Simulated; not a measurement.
# Computed properties of BaTiO3

BaTiO₃:
```cif
data_BaO3Ti
_chemical_formula_sum 'Ba1 Ti1 O3'
_space_group_name_H-M_alt 'P 1'
_space_group_IT_number 1
_cell_length_a 3.98471
_cell_length_b 3.98471
_cell_length_c 4.20562
_cell_angle_alpha 90.000
_cell_angle_beta 90.000
_cell_angle_gamma 90.000
loop_
_space_group_symop_operation_xyz
  'x, y, z'
loop_
_atom_site_label
_atom_site_type_symbol
_atom_site_fract_x
_atom_site_fract_y
_atom_site_fract_z
_atom_site_occupancy
Ba1 Ba 0.50000 0.50000 0.59156 1
Ti1 Ti 0.00000 0.00000 0.10878 1
O1 O 0.00000 0.50000 0.06010 1
O2 O 0.50000 0.00000 0.06010 1
O3 O 0.00000 0.00000 0.53945 1
```

Space group P4mm (No. 99); conventional cell a = 3.985 Å, b = 3.985 Å, c = 4.206 Å, α = 90.00°, β = 90.00°, γ = 90.00°.

Method: PBE in a plane-wave PAW code. Structure relaxed to zero pressure with the same functional. Other levels are named where they apply.

**Cell and energy**

```
Property                                                       Value
-----------------------------------------------------  -------------
Volume per atom                                             13.36 Å³
Density                                                   5.80 g/cm³
Formation energy from the elements (no fitted shifts)  -3.08 eV/atom
```

**Electronic structure**

```
Property                                                                         Result
------------------------------------------------  -------------------------------------
Band gap                                                             1.85 eV (indirect)
Valence-band maximum                                                               at A
Conduction-band minimum                                                            at Γ
Smallest direct gap on the standard path                                        2.39 eV
Electron effective mass                           0.45, 0.45, 9.3 mₑ (principal values)
Electron effective mass with spin–orbit coupling  0.45, 0.45, 9.2 mₑ (principal values)
Hole effective mass                                0.87, 0.87, 27 mₑ (principal values)
Hole effective mass with spin–orbit coupling       0.87, 0.87, 27 mₑ (principal values)
Gap with spin–orbit coupling                                                    1.85 eV
```

**Mechanics**

```
Quantity                              Result
----------------------------------  --------
Bulk modulus (Birch–Murnaghan fit)  78.6 GPa
Pressure derivative B′                  13.1
```

Measured values beside these (the calculation is for a static lattice, so differences also hold thermal and zero-point effects unless the basis says static lattice):

```tsv
quantity	measured	PBE	basis and source
gap (eV)	3.26	1.85 (1.85 with spin–orbit coupling)	optical gap; temperature not stated; as given in Jiangang He, Cesare Franchini, Journal of Physics Condensed Matter (2017), arXiv:1706.08159
```

The cell was relaxed with PBE under the symmetry of its start. The run is not spin-polarised. The references are the lowest solids computed at this level, not always the standard phases (solids in place of the gases). Scalar-relativistic: spin–orbit coupling is off unless named, which matters more the heavier the elements.

Potentials: the earlier of the program's two PAW sets.
